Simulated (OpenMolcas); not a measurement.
# C3H6O (acetone) at HF/def2-SVP, part 2 of 2

OpenMolcas 26.06. The steps go on from the part before.

## Step 3: The doublet anion at the same level

job.inp

```
&GATEWAY
 BASLIB
 $CurrDir
 COORD
 10
 angstrom
 C       -0.763500       0.843700      -0.605500
 C        0.498000       0.046700      -0.400600
 C        0.525100      -0.866200       0.797100
 O        1.435000       0.134800      -1.154100
 H       -1.637300       0.186500      -0.611300
 H       -0.898500       1.540800       0.227000
 H       -0.707800       1.399400      -1.539600
 H       -0.233900      -1.646100       0.683600
 H        1.506700      -1.325600       0.895800
 H        0.276100      -0.314000       1.707400
 BASIS
 def2-SVP
 GROUP
 NoSym

&SEWARD

&SCF
 UHF
 CHARGE
 -1
 SPIN
 2
 PRORBITALS
 0

&ALASKA
```

The basis set def2-SVP is read from a file made from the Basis Set Exchange's data (not shown).

Command:

```bash
export MOLCAS_MEM=1860
pymolcas job.inp > job.log
```

What it wrote:

```text
--- Start Module: gateway ---

                                              &GATEWAY

                       available to each process: 1.9 GB of memory, 1 thread

 Basis Set     1 Label: C.DEF2-SVP
 Basis set is read from library:.
 basistype.tbl is not found

 Basis Set     2 Label: O.DEF2-SVP
 Basis set is read from library:.
 basistype.tbl is not found

 Basis Set     3 Label: H.DEF2-SVP
 Basis set is read from library:.
 basistype.tbl is not found

++    Symmetry information:
      ---------------------

                    Character Table for C1

                             E
                    a        1  x, y, xy, Rz, z, xz, Ry, yz, Rx, I
--

++    Basis set information:
      ----------------------

      Basis set label: C.DEF2-SVP.........

      Electronic valence basis set:
      ------------------
      Associated Effective Charge   6.000000 au
      Associated Actual Charge      6.000000 au
      Nuclear Model: Point charge

      Shell  nPrim  nBasis  Cartesian Spherical Contaminant
         s       7       3        X
         p       4       2        X
         d       1       1                 X

      Basis set label: O.DEF2-SVP.........

      Electronic valence basis set:
      ------------------
      Associated Effective Charge   8.000000 au
      Associated Actual Charge      8.000000 au
      Nuclear Model: Point charge

      Shell  nPrim  nBasis  Cartesian Spherical Contaminant
         s       7       3        X
         p       4       2        X
         d       1       1                 X

      Basis set label: H.DEF2-SVP.........

      Electronic valence basis set:
      ------------------
      Associated Effective Charge   1.000000 au
      Associated Actual Charge      1.000000 au
      Nuclear Model: Point charge

      Shell  nPrim  nBasis  Cartesian Spherical Contaminant
         s       4       2        X
         p       1       1        X
--

++    Molecular structure info:
      -------------------------

                    ************************************************
                    **** Cartesian Coordinates / bohr, angstrom ****
                    ************************************************

     Center  Label                x              y              z                     x              y              z
        1      C1              -1.442806       1.594362      -1.144229             -0.763500       0.843700      -0.605500
        2      C2               0.941084       0.088250      -0.757024              0.498000       0.046700      -0.400600
        3      C3               0.992295      -1.636881       1.506301              0.525100      -0.866200       0.797100
[... 6 lines of this table left out ...]
       10      H10              0.521753      -0.593374       3.226518              0.276100      -0.314000       1.707400

                    ***************************************
                    *    InterNuclear Distances / bohr    *
                    ***************************************

               1 C1            2 C2            3 C3            4 O4            5 H5            6 H6
    1 C1       0.000000
    2 C2       2.846266        0.000000
    3 C3       4.836937        2.846285        0.000000
    4 O4       4.486619        2.278271        4.486697        0.000000
[... 5 lines of this table left out ...]
   10 H10      5.267743        4.063134        2.066268        5.895416        5.759162        5.003869

               7 H7            8 H8            9 H9           10 H10
    7 H7       0.000000
    8 H8       7.181524        0.000000
    9 H9       8.075304        3.368506        0.000000
   10 H10      7.182652        3.317940        3.378546        0.000000

                    *******************************************
                    *    InterNuclear Distances / angstrom    *
                    *******************************************

               1 C1            2 C2            3 C3            4 O4            5 H5            6 H6
    1 C1       0.000000
    2 C2       1.506179        0.000000
    3 C3       2.559597        1.506189        0.000000
    4 O4       2.374216        1.205609        2.374258        0.000000
[... 5 lines of this table left out ...]
   10 H10      2.787570        2.150118        1.093422        3.119720        3.047617        2.647934

               7 H7            8 H8            9 H9           10 H10
    7 H7       0.000000
    8 H8       3.800299        0.000000
    9 H9       4.273267        1.782537        0.000000
   10 H10      3.800896        1.755778        1.787849        0.000000

                    **************************************
[... 83 lines left out ...]
      Nuclear repulsion energy =  119.91871357
[... 41 lines left out ...]
++ Convergence information
                               UHF SCF        iterations: Energy and convergence statistics
[... 24 lines left out ...]
       Convergence after  18 Iterations
[... 3 lines left out ...]
 *                                             SCF/KS-DFT Program, Final results                                             *
 *                                                       Final Results                                                       *
[... 44 lines left out ...]
      Title: Natural orbitals
[... 17 lines left out ...]
          Orbital           21        22        23        24        25        26        27        28        29        30
          Energy            0.9714    1.5704    0.6914    0.8435    0.7682    1.2339    2.3151    0.9114    0.8061    1.7868
          Occ. No.          0.0005    0.0004    0.0002    0.0001    0.0001    0.0001    0.0000    0.0000    0.0000    0.0000

[... 85 lines of this table left out ...]
       86 H10    2pz       -0.0048   -0.0010   -0.0475    0.0559    0.0721    0.0546   -0.0234   -0.0135    0.0162   -0.0274

          Orbital           31        32        33        34        35        36        37        38        39        40
          Energy            1.8997    1.9552    1.9461    0.7773    0.9558    0.8881    0.8830    0.9634    0.9925    1.0239
          Occ. No.          0.0000    0.0000    0.0000    0.0000    0.0000    0.0000    0.0000    0.0000    0.0000    0.0000

[... 85 lines of this table left out ...]
       86 H10    2pz       -0.0548    0.1898   -0.1936   -0.1179    0.1259   -0.0182   -0.1177    0.0093   -0.1039   -0.0257

          Orbital           41        42        43        44        45        46        47        48        49        50
          Energy            1.0187    1.1351    1.3791    0.9091    1.1129    2.2362    1.1530    2.1635    1.8358    1.9134
          Occ. No.          0.0000    0.0000    0.0000    0.0000    0.0000    0.0000    0.0000    0.0000    0.0000    0.0000

[... 85 lines of this table left out ...]
       86 H10    2pz        0.0568    0.0607   -0.0401    0.0788   -0.0085   -0.1721    0.0237   -0.0800    0.0279    0.0253

          Orbital           51        52        53        54        55        56        57        58        59        60
          Energy            1.6919    3.6558    3.0719    1.6316    2.0478    1.7006    2.5056    2.3463    2.3609    3.0835
          Occ. No.          0.0000    0.0000    0.0000    0.0000    0.0000    0.0000    0.0000    0.0000    0.0000    0.0000

[... 85 lines of this table left out ...]
       86 H10    2pz        0.0816    0.0868   -0.3830    0.1432    0.2418   -0.0467    0.2048   -0.0369    0.3185   -0.1865

          Orbital           61        62        63        64        65        66        67        68        69        70
          Energy            2.2700    2.3431    1.9113    2.0763    2.5182    2.0344    2.1881    2.3329    2.8282    2.1720
          Occ. No.          0.0000    0.0000    0.0000    0.0000    0.0000    0.0000    0.0000    0.0000    0.0000    0.0000

[... 85 lines of this table left out ...]
       86 H10    2pz        0.2229   -0.2188   -0.1196   -0.1739    0.0751    0.1739    0.0458   -0.1782    0.0896    0.0748

          Orbital           71        72        73        74        75        76        77        78        79        80
          Energy            1.7319    2.4832    2.3169    2.9773    3.1968    2.7008    1.9510    3.4047    4.0507    3.4152
          Occ. No.          0.0000    0.0000    0.0000    0.0000    0.0000    0.0000    0.0000    0.0000    0.0000    0.0000

[... 85 lines of this table left out ...]
       86 H10    2pz       -0.1120    0.2195    0.2425   -0.1196    0.5948   -0.2834    0.2042   -0.1749    0.1331    0.1586

          Orbital           81        82        83        84        85
          Energy            3.8626    2.6996    3.0236    3.4483    3.5531
          Occ. No.          0.0000    0.0000    0.0000    0.0000    0.0000

[... 85 lines of this table left out ...]
       86 H10    2pz        0.1179   -0.2839   -0.2446    0.6178   -0.4636
--

++    Molecular properties:
      ---------------------

      Charge (e):
                      =   -1.0000
      Dipole Moment (debye):
      Origin of the operator (angstrom)=    0.4197    0.0394   -0.3376
                   X= -2.0541E+00               Y= -1.9347E-01               Z=  1.6518E+00           Total=  2.6429E+00
      Center of Charge (angstrom)
                     X=    0.84734898               Y=    0.07966986               Z=   -0.68147829
      Quadrupole Moment (debye*angstrom):
      Origin of the operator (angstrom)=    0.4197    0.0394   -0.3376
                  XX= -3.5120E+01              XY=  5.9532E-01              XZ=  3.2679E+00              YY= -3.0922E+01
                  YZ=  1.5297E+00              ZZ= -3.3452E+01
      In traceless form (debye*angstrom)
                  XX= -2.9327E+00              XY=  8.9298E-01              XZ=  4.9018E+00              YY=  3.3643E+00
                  YZ=  2.2946E+00              ZZ= -4.3163E-01
--

--- Stop Module: scf /rc=_RC_ALL_IS_WELL_ ---
--- Module scf spent 4 seconds ---

--- Start Module: alaska ---

                                              &ALASKA

                       available to each process: 1.9 GB of memory, 1 thread

                     Threshold for contributions to the gradient: 1.000E-07

                    ********************************************
                    * Symmetry Adapted Cartesian Displacements *
                    ********************************************

           Irreducible representation : a
           Basis function(s) of irrep: x, y, xy, Rz, z, xz, Ry, yz, Rx, I

 Basis Label        Type   Center Phase
   1   C1           x         1     1
   2   C1           y         1     1
   3   C1           z         1     1
   4   C2           x         2     1
   5   C2           y         2     1
   6   C2           z         2     1
   7   C3           x         3     1
   8   C3           y         3     1
   9   C3           z         3     1
  10   O4           x         4     1
  11   O4           y         4     1
  12   O4           z         4     1
  13   H5           x         5     1
  14   H5           y         5     1
  15   H5           z         5     1
  16   H6           x         6     1
  17   H6           y         6     1
  18   H6           z         6     1
  19   H7           x         7     1
  20   H7           y         7     1
  21   H7           z         7     1
  22   H8           x         8     1
  23   H8           y         8     1
  24   H8           z         8     1
  25   H9           x         9     1
  26   H9           y         9     1
  27   H9           z         9     1
  28   H10          x        10     1
  29   H10          y        10     1
  30   H10          z        10     1

                     No automatic utilization of translational and rotational invariance of the energy is employed.

 Conventional ERI gradients!

 **************************************************
 *              Molecular gradients               *
 **************************************************

  Irreducible representation: a
 ------------------------------------------------------------------------------------------
                              X                       Y                       Z
 ------------------------------------------------------------------------------------------
  C1               -8.87261108038828E-03    1.02440519061169E-02   -1.08327963171322E-02
  C2                7.56312787508406E-02    7.18849842478658E-03   -6.07451015364786E-02
  C3                9.87395746680464E-03   -1.02228453238333E-02    1.00065747061153E-02
[... 6 lines of this table left out ...]
  H10               9.00296122055666E-04    1.66165959607611E-03   -1.41153897682589E-02
 ------------------------------------------------------------------------------------------

--- Stop Module: alaska /rc=_RC_ALL_IS_WELL_ ---
--- Module alaska spent 1 second ---

.##################.
.# Happy landing! #.
.##################.

    Timing: Wall=9.08 User=7.50 System=1.57
```

Run time: 9.6 s. Hardware: 1 thread of Arm Neoverse V1, shared host; peak memory 0.47 GiB.

## Step 4: Outcome

What follows sums up all 2 parts.

At HF/def2-SVP:

| quantity | value |
| --- | --- |
| singlet C3H6O: total energy | -191.81868 Eh |
| singlet C3H6O: dipole moment | 3.28 D |
| singlet C3H6O: HOMO energy | -11.26 eV |
| singlet C3H6O: LUMO energy | 4.24 eV |
| singlet C3H6O: HOMO–LUMO gap | 15.50 eV |
| singlet C3H6O: largest force on an atom | 1.713 eV/Å |
| doublet anion: total energy | -191.71124 Eh |
| doublet anion: HOMO energy (highest over α and β) | 1.40 eV |
| doublet anion: LUMO energy (lowest over α and β) | 9.38 eV |
| doublet anion: ⟨S²⟩ | 0.764 |
| doublet anion: largest force on an atom | 6.950 eV/Å |
| vertical electron affinity (to the doublet anion) | -2.923 eV |

In words: The anion lies 2.92 eV (67 kcal/mol) above the neutral: the electron isn't bound at this level, and such a value depends on the basis. Without diffuse functions anions come out too high. Hartree–Fock misses the correlation that binds many anions. The largest force (singlet C3H6O) is 1.71 eV/Å: the shape isn't a stationary point for this species at this level. Mulliken charges (singlet C3H6O) run from -0.36 on O4 to +0.13 on C2. At HF/def2-SVP: Experiment gives 2.88 D for the dipole moment (NIST CCCBDB), so the computed value is 0.40 D (14 %) too high. Mulliken charges (doublet anion) run from -0.59 on O4 to +0.04 on C3. The HOMO (doublet anion) lies at positive energy, 1.40 eV: the electron is unbound at this level or held by a compact basis; values depend on the basis.
